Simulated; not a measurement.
# CHB (triplet): from Hartree-Fock to the top rungs at distance B1–C2 = 1.592 Å, 6-31G

How much of the correlation energy of CHB (triplet) does each wave-function method recover here?

The runs use an electronic-structure code, Gaussian basis; 6-31G, core rule «outside noble gas», up to 2 orbitals frozen.

To be run: UHF; CCSD(T) on ROHF; CCSD(T) on UHF; BCCD(T) on ROHF; CISD; CCSDT(Q) on ROHF; CCSDT(Q) on UHF; CISDTQ; CCSDTQ on ROHF; CCSDTQ on UHF; CASSCF and MRCISD+Q, 4 electrons in 4 orbitals; CASSCF and NEVPT2, 4 electrons in 4 orbitals; CASSCF and MRCISD+Q, 8 electrons in 9 orbitals; CASSCF and NEVPT2, 8 electrons in 9 orbitals; Full CI.

18 further runs of the same task are left out: 15 that didn't finish, 3 set aside as unsound or not needed.

### Step 1. The system

The geometry derives from a PBE0/def2-TZVP stationary point (not a proven minimum). One bond is set to the value named and the two fragments are kept rigid.

3 atoms, charge 0, spin multiplicity 3.

Atoms are counted from 1 here; the program's logs count them from 0.

Bond lengths: B1–C2 1.592 Å, B1–H3 1.179 Å. Angles: C2–B1–H3 180.0°.

In the tables R marks a restricted open-shell determinant and U an unrestricted one; 'pair' is the active space of 4 electrons in 4 orbitals; 'valence' is the active space of 8 electrons in 9 orbitals; energies count from the table's Hartree-Fock row.

### Step 2. UHF

File in.yaml:

```yaml
crystal:
  periodic: [false, false, false]
  atoms:
    - {symbol: B, position_ang: [0.000000, 0.000000, 0.137763]}
    - {symbol: C, position_ang: [0.000000, 0.000000, -1.454237]}
    - {symbol: H, position_ang: [0.000000, 0.000000, 1.316475]}
basis:
  gaussian: {orbitals: 6-31G}
magnetization: {spin_polarized: true, initial_magnetization: 2}
hamiltonian: {xc: hf}
output: {orbitals: {seedname: orbitals}}
```

Run with:

```bash
> dft run in.yaml --threads 1 --pin off --events-out ev --progress --plain --max-ram 2393MiB
```

What it wrote:

```text
Functional definition: HF
  name "HF"
  cite "Fock, Z. Phys. 61, 126 (1930) doi:10.1007/BF01340294"
  parent pbe
  exchange = exact_x
  correlation = 0
285 factors; integrals over basis functions are off by at most 2.3e-4 eV
mean field evaluation 1: about -1710.9181 eV, gradient 9.7e0 eV
mean field evaluation 2: about -1710.9205 eV, gradient 9.7e0 eV
mean field evaluation 4: about -1711.7510 eV, gradient 1.4e0 eV
mean field evaluation 8: about -1711.7979 eV, gradient 8.9e-2 eV
mean field evaluation 16: about -1711.4259 eV, gradient 1.7e0 eV
mean field evaluation 32: about -1710.9958 eV, gradient 4.3e0 eV
mean field evaluation 64: about -1711.6231 eV, gradient 4.0e0 eV
mean field -1711.79808644 eV, -62.9074193783 hartree, gradient 2.4e-5 eV, S^2 2.008749; 1 other end points of the search recorded, 0 dependent functions left out
reference -1711.79808644 eV, -62.9074193783 hartree; 7, 5 occupied and 13, 15 virtual orbitals, 285 factors
Total energy: -1711.79808644 eV, -62.9074193783 hartree
```

It took 0.15 s on 1 thread of Arm Neoverse V1, shared host.

From the report: ⟨S²⟩ of the determinant 2.009 (pure triplet: 2.00).

### Step 3. CCSD(T) on ROHF

in.yaml: that of step 2 with these lines changed.

```diff
@@ -8,4 +8,3 @@
   gaussian: {orbitals: 6-31G}
-magnetization: {spin_polarized: true, initial_magnetization: 2}
-hamiltonian: {xc: hf}
-output: {orbitals: {seedname: orbitals}}
+magnetization: {spin_polarized: false, initial_magnetization: 2}
+correlation: {method: ccsd_t, electrons: outside_noble_gas}
```

Same command.

What it wrote (excerpt; [...] marks lines left out):

```text
Functional definition: HF
  name "HF"
  cite "Fock, Z. Phys. 61, 126 (1930) doi:10.1007/BF01340294"
  parent pbe
[...]
285 factors; integrals over basis functions are off by at most 2.3e-4 eV
[...]
mean field -1711.73704251 eV, -62.9051760553 hartree, gradient 2.5e-6 eV, S^2 2.000000; 8 other end points of the search recorded, 0 dependent functions left out
[...]
determinant -1711.73704251 eV, -62.9051760553 hartree, with singles and doubles -1715.18400443 eV, -63.0318495694 hartree
determinant -1710.78501596 eV, -62.8701897248 hartree, with singles and doubles -1714.77295794 eV, -63.0167438894 hartree
determinant -1708.43844566 eV, -62.7839548570 hartree, with singles and doubles -1711.22781661 eV, -62.8864623485 hartree
determinant -1711.73704251 eV, -62.9051760553 hartree, with singles and doubles -1715.18402915 eV, -63.0318504779 hartree
determinant -1710.78501596 eV, -62.8701897248 hartree, with singles and doubles -1714.77583249 eV, -63.0168495274 hartree
[...]
2 core orbitals not correlated: weight in the atoms' cores, before any rotation towards them, 1.000 or more for the frozen orbitals, at most 0.000 for the correlated occupied ones
reference -1711.73704251 eV, -62.9051760553 hartree; 5, 3 occupied and 13, 15 virtual orbitals, 285 factors
second order -2.74282342 eV of doubles, -0.03355141 eV of singles
cycle   1  -3.44699373 eV  change   -7.1e-6 eV  update   2.3e-6
cycle   2  -3.44699874 eV  change   -5.0e-6 eV  update   1.2e-6
perturbative correction -0.11530345 eV, -0.0042373235 hartree
Total energy: -1715.29934470 eV, -63.0360882459 hartree
```

It took 0.66 s on 1 thread of Arm Neoverse V1, shared host.

From the report: correlation -3.5623 eV; T1 0.025; largest double amplitude 0.12.

### Step 4. CCSD(T) on UHF

in.yaml: that of step 3 with these lines changed.

```diff
@@ -8,3 +8,3 @@
   gaussian: {orbitals: 6-31G}
-magnetization: {spin_polarized: false, initial_magnetization: 2}
+magnetization: {spin_polarized: true, initial_magnetization: 2}
 correlation: {method: ccsd_t, electrons: outside_noble_gas}
```

Same command.

What it wrote (excerpt; [...] marks lines left out):

```text
Functional definition: HF
  name "HF"
  cite "Fock, Z. Phys. 61, 126 (1930) doi:10.1007/BF01340294"
  parent pbe
[...]
285 factors; integrals over basis functions are off by at most 2.3e-4 eV
[...]
mean field -1711.79808644 eV, -62.9074193783 hartree, gradient 2.5e-6 eV, S^2 2.008749; 8 other end points of the search recorded, 0 dependent functions left out
determinant -1711.79808644 eV, -62.9074193783 hartree, with singles and doubles -1715.18567063 eV, -63.0319108010 hartree
determinant -1711.68400810 eV, -62.9032270767 hartree, with singles and doubles -1714.75497610 eV, -63.0160830690 hartree
determinant -1708.53697771 eV, -62.7875758429 hartree, with singles and doubles -1711.22762657 eV, -62.8864553649 hartree
determinant -1708.34745283 eV, -62.7806109321 hartree, with singles and doubles -1710.97522793 eV, -62.8771798859 hartree
determinant -1711.79808644 eV, -62.9074193783 hartree, with singles and doubles -1715.18571573 eV, -63.0319124585 hartree
determinant -1711.68400810 eV, -62.9032270767 hartree, with singles and doubles -1714.79285614 eV, -63.0174751349 hartree
2 core orbitals not correlated: weight in the atoms' cores, before any rotation towards them, 1.000 or more for the frozen orbitals, at most 0.000 for the correlated occupied ones
reference -1711.79808644 eV, -62.9074193783 hartree; 5, 3 occupied and 13, 15 virtual orbitals, 285 factors
second order -2.73887709 eV of doubles, -0.00000000 eV of singles
cycle   1  -3.38762710 eV  change    2.2e-6 eV  update   1.8e-6
perturbative correction -0.11376814 eV, -0.0041809019 hartree
Total energy: -1715.29948168 eV, -63.0360932799 hartree
```

Run time: 0.66 s. Hardware: 1 thread of Arm Neoverse V1, shared host.

From the report: ⟨S²⟩ of the determinant 2.009 (pure triplet: 2.00); correlation -3.5014 eV; T1 0.020; largest double amplitude 0.12.

### Step 5. BCCD(T) on ROHF

in.yaml: that of step 4 with these lines changed.

```diff
@@ -8,3 +8,3 @@
   gaussian: {orbitals: 6-31G}
-magnetization: {spin_polarized: true, initial_magnetization: 2}
-correlation: {method: ccsd_t, electrons: outside_noble_gas}
+magnetization: {spin_polarized: false, initial_magnetization: 2}
+correlation: {method: bccd_t, electrons: outside_noble_gas}
```

The command is unchanged.

What it wrote (excerpt; [...] marks lines left out):

```text
Functional definition: HF
  name "HF"
  cite "Fock, Z. Phys. 61, 126 (1930) doi:10.1007/BF01340294"
  parent pbe
[...]
285 factors; integrals over basis functions are off by at most 2.3e-4 eV
[...]
mean field -1711.73704251 eV, -62.9051760553 hartree, gradient 2.5e-6 eV, S^2 2.000000; 8 other end points of the search recorded, 0 dependent functions left out
[...]
determinant -1711.73704251 eV, -62.9051760553 hartree, with singles and doubles -1715.18400443 eV, -63.0318495694 hartree
determinant -1710.78501596 eV, -62.8701897248 hartree, with singles and doubles -1714.77295794 eV, -63.0167438894 hartree
determinant -1708.43844566 eV, -62.7839548570 hartree, with singles and doubles -1711.22781661 eV, -62.8864623485 hartree
determinant -1711.73704251 eV, -62.9051760553 hartree, with singles and doubles -1715.18402915 eV, -63.0318504779 hartree
determinant -1710.78501596 eV, -62.8701897248 hartree, with singles and doubles -1714.77583249 eV, -63.0168495274 hartree
[...]
2 core orbitals not correlated: weight in the atoms' cores, before any rotation towards them, 1.000 or more for the frozen orbitals, at most 0.000 for the correlated occupied ones
reference -1711.73704251 eV, -62.9051760553 hartree; 5, 3 occupied and 13, 15 virtual orbitals, 285 factors
second order -2.74282342 eV of doubles, -0.03355141 eV of singles
cycle   1  -3.43951683 eV  change    7.5e-3 eV  update   1.3e-2
[...]
cycle   8  -3.43605644 eV  change   -2.3e-6 eV  update   6.8e-6
perturbative correction -0.12182229 eV, -0.0044768866 hartree
Total energy: -1715.29492125 eV, -63.0359256872 hartree
```

Wall time 0.78 s (1 thread of Arm Neoverse V1, shared host).

From the report: correlation -3.5579 eV; largest double amplitude 0.12.

### Step 6. CISD

in.yaml: that of step 5 with these lines changed.

```diff
@@ -9,2 +9,2 @@
 magnetization: {spin_polarized: false, initial_magnetization: 2}
-correlation: {method: bccd_t, electrons: outside_noble_gas}
+correlation: {active_space: {ras: {orbitals: [3, 2, 13], electrons: 8, max_holes: 2, max_particles: 2}, fixed_orbitals: true}}
```

Same command.

What it wrote:

```text
Functional definition: HF
  name "HF"
  cite "Fock, Z. Phys. 61, 126 (1930) doi:10.1007/BF01340294"
  parent pbe
  exchange = exact_x
  correlation = 0
285 factors; integrals over basis functions are off by at most 2.3e-4 eV
mean field evaluation 1: about -1711.0658 eV, gradient 1.2e1 eV
mean field evaluation 2: about -1711.0678 eV, gradient 1.2e1 eV
mean field evaluation 4: about -1711.7037 eV, gradient 2.4e0 eV
mean field evaluation 8: about -1711.7370 eV, gradient 1.1e-3 eV
mean field evaluation 16: about -1710.7850 eV, gradient 1.3e-5 eV
mean field evaluation 32: about -1711.4663 eV, gradient 2.0e0 eV
mean field -1711.73704251 eV, -62.9051760553 hartree, gradient 2.5e-6 eV, S^2 2.000000; 7 other end points of the search recorded, 0 dependent functions left out
reference -1711.73704251 eV, -62.9051760553 hartree; 7, 5 occupied and 13, 15 virtual orbitals, 285 factors
state -1715.03607747 eV, -63.0264133540 hartree
Total energy: -1715.03607747 eV, -63.0264133540 hartree
```

It took 0.66 s on 1 thread of Arm Neoverse V1, shared host.

From the report: 3,908 determinants.

### Step 7. CCSDT(Q) on ROHF

in.yaml: that of step 6 with these lines changed.

```diff
@@ -9,2 +9,2 @@
 magnetization: {spin_polarized: false, initial_magnetization: 2}
-correlation: {active_space: {ras: {orbitals: [3, 2, 13], electrons: 8, max_holes: 2, max_particles: 2}, fixed_orbitals: true}}
+correlation: {method: ccsdt_q, electrons: outside_noble_gas}
```

The command is unchanged.

What it wrote (excerpt; [...] marks lines left out):

```text
Functional definition: HF
  name "HF"
  cite "Fock, Z. Phys. 61, 126 (1930) doi:10.1007/BF01340294"
  parent pbe
[...]
443 factors; integrals over basis functions are off by at most 1.7e-7 eV
[...]
mean field -1711.73709430 eV, -62.9051779583 hartree, gradient 2.5e-6 eV, S^2 2.000000; 8 other end points of the search recorded, 0 dependent functions left out
[...]
determinant -1711.73709430 eV, -62.9051779583 hartree, with singles and doubles -1715.18405850 eV, -63.0318515564 hartree
determinant -1710.78506853 eV, -62.8701916568 hartree, with singles and doubles -1714.77300163 eV, -63.0167454951 hartree
determinant -1708.43847262 eV, -62.7839558475 hartree, with singles and doubles -1711.22784841 eV, -62.8864635171 hartree
determinant -1711.73709430 eV, -62.9051779583 hartree, with singles and doubles -1715.18408339 eV, -63.0318524712 hartree
determinant -1710.78506853 eV, -62.8701916568 hartree, with singles and doubles -1714.77587866 eV, -63.0168512240 hartree
[...]
2 core orbitals not correlated: weight in the atoms' cores, before any rotation towards them, 1.000 or more for the frozen orbitals, at most 0.000 for the correlated occupied ones
reference -1711.73709430 eV, -62.9051779583 hartree; 5, 3 occupied and 13, 15 virtual orbitals, 443 factors
second order -2.74284427 eV of doubles, -0.03355053 eV of singles
cycle   1  -3.19742794 eV  change   -4.2e-1 eV  update   7.5e-2
[...]
cycle  15  -3.59500332 eV  change    4.5e-7 eV  update   4.7e-7
perturbative correction -0.01106105 eV, -0.0004064860 hartree
Total energy: -1715.34315867 eV, -63.0376983796 hartree
```

Wall time 2.6 s (1 thread of Arm Neoverse V1, shared host).

From the report: correlation -3.6061 eV; T1 0.023; largest double amplitude 0.13.

### Step 8. CCSDT(Q) on UHF

in.yaml: that of step 7 with these lines changed.

```diff
@@ -8,3 +8,3 @@
   gaussian: {orbitals: 6-31G}
-magnetization: {spin_polarized: false, initial_magnetization: 2}
+magnetization: {spin_polarized: true, initial_magnetization: 2}
 correlation: {method: ccsdt_q, electrons: outside_noble_gas}
```

Same command.

What it wrote (excerpt; [...] marks lines left out):

```text
Functional definition: HF
  name "HF"
  cite "Fock, Z. Phys. 61, 126 (1930) doi:10.1007/BF01340294"
  parent pbe
[...]
443 factors; integrals over basis functions are off by at most 1.7e-7 eV
[...]
mean field -1711.79813723 eV, -62.9074212446 hartree, gradient 2.5e-6 eV, S^2 2.008749; 8 other end points of the search recorded, 0 dependent functions left out
determinant -1711.79813723 eV, -62.9074212446 hartree, with singles and doubles -1715.18572455 eV, -63.0319127824 hartree
determinant -1711.68404527 eV, -62.9032284425 hartree, with singles and doubles -1714.75502371 eV, -63.0160848185 hartree
determinant -1708.53700379 eV, -62.7875768013 hartree, with singles and doubles -1711.22765775 eV, -62.8864565104 hartree
determinant -1708.34750404 eV, -62.7806128141 hartree, with singles and doubles -1710.97533646 eV, -62.8771838742 hartree
determinant -1711.79813723 eV, -62.9074212446 hartree, with singles and doubles -1715.18576961 eV, -63.0319144386 hartree
determinant -1711.68404527 eV, -62.9032284425 hartree, with singles and doubles -1714.79290353 eV, -63.0174768764 hartree
2 core orbitals not correlated: weight in the atoms' cores, before any rotation towards them, 1.000 or more for the frozen orbitals, at most 0.000 for the correlated occupied ones
reference -1711.79813723 eV, -62.9074212446 hartree; 5, 3 occupied and 13, 15 virtual orbitals, 443 factors
second order -2.73889811 eV of doubles, -0.00000000 eV of singles
cycle   1  -3.14611649 eV  change   -4.1e-1 eV  update   7.3e-2
[...]
cycle  17  -3.53428968 eV  change    1.1e-8 eV  update   2.2e-7
perturbative correction -0.01151771 eV, -0.0004232680 hartree
Total energy: -1715.34394461 eV, -63.0377272627 hartree
```

Wall time 2.5 s (1 thread of Arm Neoverse V1, shared host).

From the report: ⟨S²⟩ of the determinant 2.009 (pure triplet: 2.00); correlation -3.5458 eV; T1 0.018; largest double amplitude 0.13.

### Step 9. CISDTQ

in.yaml: that of step 8 with these lines changed.

```diff
@@ -8,3 +8,3 @@
   gaussian: {orbitals: 6-31G}
-magnetization: {spin_polarized: true, initial_magnetization: 2}
-correlation: {method: ccsdt_q, electrons: outside_noble_gas}
+magnetization: {spin_polarized: false, initial_magnetization: 2}
+correlation: {active_space: {ras: {orbitals: [3, 2, 13], electrons: 8, max_holes: 4, max_particles: 4}, fixed_orbitals: true}}
```

The command is unchanged.

What it wrote:

```text
Functional definition: HF
  name "HF"
  cite "Fock, Z. Phys. 61, 126 (1930) doi:10.1007/BF01340294"
  parent pbe
  exchange = exact_x
  correlation = 0
285 factors; integrals over basis functions are off by at most 2.3e-4 eV
mean field evaluation 1: about -1711.0658 eV, gradient 1.2e1 eV
mean field evaluation 2: about -1711.0678 eV, gradient 1.2e1 eV
mean field evaluation 4: about -1711.7037 eV, gradient 2.4e0 eV
mean field evaluation 8: about -1711.7370 eV, gradient 1.1e-3 eV
mean field evaluation 16: about -1710.7850 eV, gradient 1.3e-5 eV
mean field evaluation 32: about -1711.4663 eV, gradient 2.0e0 eV
mean field -1711.73704251 eV, -62.9051760553 hartree, gradient 2.5e-6 eV, S^2 2.000000; 7 other end points of the search recorded, 0 dependent functions left out
reference -1711.73704251 eV, -62.9051760553 hartree; 7, 5 occupied and 13, 15 virtual orbitals, 285 factors
state -1715.33652721 eV, -63.0374546780 hartree
Total energy: -1715.33652721 eV, -63.0374546780 hartree
```

Wall time 3.8 s (1 thread of Arm Neoverse V1, shared host).

From the report: 276,300 determinants.

### Step 10. CCSDTQ on ROHF

in.yaml: that of step 9 with these lines changed.

```diff
@@ -9,2 +9,2 @@
 magnetization: {spin_polarized: false, initial_magnetization: 2}
-correlation: {active_space: {ras: {orbitals: [3, 2, 13], electrons: 8, max_holes: 4, max_particles: 4}, fixed_orbitals: true}}
+correlation: {method: ccsdtq, electrons: outside_noble_gas}
```

Same command.

What it wrote (excerpt; [...] marks lines left out):

```text
Functional definition: HF
  name "HF"
  cite "Fock, Z. Phys. 61, 126 (1930) doi:10.1007/BF01340294"
  parent pbe
[...]
443 factors; integrals over basis functions are off by at most 1.7e-7 eV
[...]
mean field -1711.73709430 eV, -62.9051779583 hartree, gradient 2.5e-6 eV, S^2 2.000000; 8 other end points of the search recorded, 0 dependent functions left out
[...]
determinant -1711.73709430 eV, -62.9051779583 hartree, with singles and doubles -1715.18405850 eV, -63.0318515564 hartree
determinant -1710.78506853 eV, -62.8701916568 hartree, with singles and doubles -1714.77300163 eV, -63.0167454951 hartree
determinant -1708.43847262 eV, -62.7839558475 hartree, with singles and doubles -1711.22784841 eV, -62.8864635171 hartree
determinant -1711.73709430 eV, -62.9051779583 hartree, with singles and doubles -1715.18408339 eV, -63.0318524712 hartree
determinant -1710.78506853 eV, -62.8701916568 hartree, with singles and doubles -1714.77587866 eV, -63.0168512240 hartree
[...]
2 core orbitals not correlated: weight in the atoms' cores, before any rotation towards them, 1.000 or more for the frozen orbitals, at most 0.000 for the correlated occupied ones
reference -1711.73709430 eV, -62.9051779583 hartree; 5, 3 occupied and 13, 15 virtual orbitals, 443 factors
second order -2.74284427 eV of doubles, -0.03355053 eV of singles
cycle   1  -3.19742794 eV  change   -4.2e-1 eV  update   7.5e-2
[...]
cycle  16  -3.60773314 eV  change   -1.2e-7 eV  update   6.1e-7
Total energy: -1715.34482744 eV, -63.0377597059 hartree
```

It took 20 s on 1 thread of Arm Neoverse V1, shared host.

From the report: correlation -3.6077 eV; T1 0.023; largest double amplitude 0.13.

### Step 11. CCSDTQ on UHF

in.yaml: that of step 10 with these lines changed.

```diff
@@ -8,3 +8,3 @@
   gaussian: {orbitals: 6-31G}
-magnetization: {spin_polarized: false, initial_magnetization: 2}
+magnetization: {spin_polarized: true, initial_magnetization: 2}
 correlation: {method: ccsdtq, electrons: outside_noble_gas}
```

Launched as before.

What it wrote (excerpt; [...] marks lines left out):

```text
Functional definition: HF
  name "HF"
  cite "Fock, Z. Phys. 61, 126 (1930) doi:10.1007/BF01340294"
  parent pbe
[...]
443 factors; integrals over basis functions are off by at most 1.7e-7 eV
[...]
mean field -1711.79813723 eV, -62.9074212446 hartree, gradient 2.5e-6 eV, S^2 2.008749; 8 other end points of the search recorded, 0 dependent functions left out
determinant -1711.79813723 eV, -62.9074212446 hartree, with singles and doubles -1715.18572455 eV, -63.0319127824 hartree
determinant -1711.68404527 eV, -62.9032284425 hartree, with singles and doubles -1714.75502371 eV, -63.0160848185 hartree
determinant -1708.53700379 eV, -62.7875768013 hartree, with singles and doubles -1711.22765775 eV, -62.8864565104 hartree
determinant -1708.34750404 eV, -62.7806128141 hartree, with singles and doubles -1710.97533646 eV, -62.8771838742 hartree
determinant -1711.79813723 eV, -62.9074212446 hartree, with singles and doubles -1715.18576961 eV, -63.0319144386 hartree
determinant -1711.68404527 eV, -62.9032284425 hartree, with singles and doubles -1714.79290353 eV, -63.0174768764 hartree
2 core orbitals not correlated: weight in the atoms' cores, before any rotation towards them, 1.000 or more for the frozen orbitals, at most 0.000 for the correlated occupied ones
reference -1711.79813723 eV, -62.9074212446 hartree; 5, 3 occupied and 13, 15 virtual orbitals, 443 factors
second order -2.73889811 eV of doubles, -0.00000000 eV of singles
cycle   1  -3.14611649 eV  change   -4.1e-1 eV  update   7.3e-2
[...]
cycle  17  -3.54703449 eV  change    4.1e-7 eV  update   7.1e-7
Total energy: -1715.34517172 eV, -63.0377723579 hartree
```

Wall time 20 s (1 thread of Arm Neoverse V1, shared host).

From the report: ⟨S²⟩ of the determinant 2.009 (pure triplet: 2.00); correlation -3.5470 eV; T1 0.018; largest double amplitude 0.13.

(Continued in part 2 of 2.)
